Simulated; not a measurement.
For rock-salt MgSe, revPBE (plane waves, PAW) gives:

| Item | Result |
|---|---|
| equilibrium lattice constant a | 5.551 Å |
| bulk modulus B0 | 57.4 GPa |
| cohesive energy | 3.04 eV/atom |

Question: What does B3LYP (VWN-RPA form) (PAW) give for the same quantities?

Answer: 
- lattice constant a: 5.526 Å (decreases by 0.5 %)
- bulk modulus: 61.1 GPa (rises by 6.4 %)
- cohesive energy: 2.98 eV/atom (drops by 0.06 eV/atom)

For comparison: lattice constant a 5.46 Å (measured, room temperature, not corrected to a static lattice; as tabulated in Lucero et al. (2012), arXiv:1111.4515).

Changes are worked out from the printed values.

Unless a cell is named, each level is at its own relaxed cell (revPBE 21.39, B3LYP (VWN-RPA form) 21.09 Å³/atom).

The program's density-functional and Hartree–Fock values are scalar-relativistic unless marked +SOC, with PAW data made under PBE.
